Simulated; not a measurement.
**Black phosphorus, bulk modulus B0**

Reference value: 29.8 ± 0.7 GPa (measured, room temperature, no zero-point or thermal correction, our sources range from 29.8 to 33.3; as tabulated in Muhammad et al. (2024), arXiv:2307.07533).

| level (code) | value (GPa) | cell (Å³/atom) | difference (%) |
|---|---|---|---|
| PBE | 7.42 | 21.35 | -75 |
| PBEsol | 20.3 | 17.92 | -32 |
| r²SCAN | 17.2 | 20.71 | -42 |

Of the ranked levels PBEsol (-32 %) comes nearest. Among them PBE (-75 %) misses by most. PBEsol's nearness is no sign of a right description: at its relaxed cell the bands overlap by 0.38 eV, a metal, whereas black phosphorus is a semiconductor, as PBE and r²SCAN find. Its fit also gives a negative pressure derivative of B0 (-1.2), so its B0 is less certain than the digits suggest.

The measured value isn't corrected to a static lattice, so vibrations enter the comparison. A static lattice is as a rule stiffer than a warm one, by over a tenth in soft solids.  PBE, r²SCAN: for a layered or molecular solid the relaxed cell lies over 5 % above the published volume, where the minimum can be shallow. PBE, PBEsol, r²SCAN: the cell comes from a level without a dispersion term, which matters for the spacing of layers, chains or molecules. Each level is taken at its own relaxed cell. Cutoffs differ between the levels. The program's density-functional and Hartree–Fock values are scalar-relativistic unless marked +SOC, with PAW data made under PBE.

Differences are worked out from the printed values.

The program is a code for electronic structure.
